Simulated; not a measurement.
# Ca, first-principles data

Ca:
```yaml
crystal:
  lattice:
    - [0.00000, 2.76280, 2.76280]
    - [2.76280, 0.00000, 2.76280]
    - [2.76280, 2.76280, 0.00000]
  atoms:
    - { symbol: Ca, position: [0.00000, 0.00000, 0.00000] }
```

Space group Fm-3m (No. 225), fcc (Cu type); conventional cell a = b = c = 5.526 Å, α = β = γ = 90.00°.

Method: DFT-PBE with PAW potentials. Geometry: relaxed at this level of theory. Other levels are named where they apply.

### Cell and energy

- Volume per atom: 42.18 Å³
- Density: 1.58 g/cm³

### Electronic structure

* **Electronic character**: metallic (no gap)
* **Density of states at the Fermi level**: 1.5 states/eV per atom (mean over ±0.08 eV)

### Mechanics

- Bulk modulus (Birch–Murnaghan fit) = 17.4 GPa
- Pressure derivative B′ = 3.2
- Elastic constants (relaxed ions, GPa) = C11 = 22.2, C12 = 15.1, C44 = 15.7
- Mechanical stability = stable (all eigenvalues of C positive)
- Hill bulk and shear moduli = 17.5 and 8.8 GPa
- Young's modulus = 22.5 GPa
- Poisson's ratio = 0.28
- Debye temperature from the elastic constants = 225 K

Measured values beside these (the calculation is for a static lattice, so differences also hold thermal and zero-point effects unless the basis says static lattice):

| quantity | measured | PBE | basis and source |
|---|---|---|---|
| a (Å) | 5.553 | 5.526 | static lattice; 0 K; as given in Gábor I. Csonka, John P. Perdew, Adrienn Ruzsinszky et al., Physical Review B (2009), arXiv:0903.4037 |
| B₀ (GPa) | 18.6 | 17.4 | static lattice; 0 K; corrected for temperature and zero-point phonon effects; sources disagree; as given in H. Levämäki, M. P. J. Punkkinen, K. Kokko et al., Physical Review B (2014), arXiv:1402.3671 |
| C44 (GPa) | 16.0 | 15.7 | temperature not stated; as given in Travis E. Jones, Mark E. Eberhart, Dennis P. Clougherty, Physical Review Letters (2010), arXiv:1012.0803 |

The cell was relaxed with PBE under the symmetry of its start. As this level gives no gap, shear constants depend on the k-mesh and smearing (Fermi–Dirac, 0.1 eV here).

Potentials: the earlier of the program's two PAW sets.
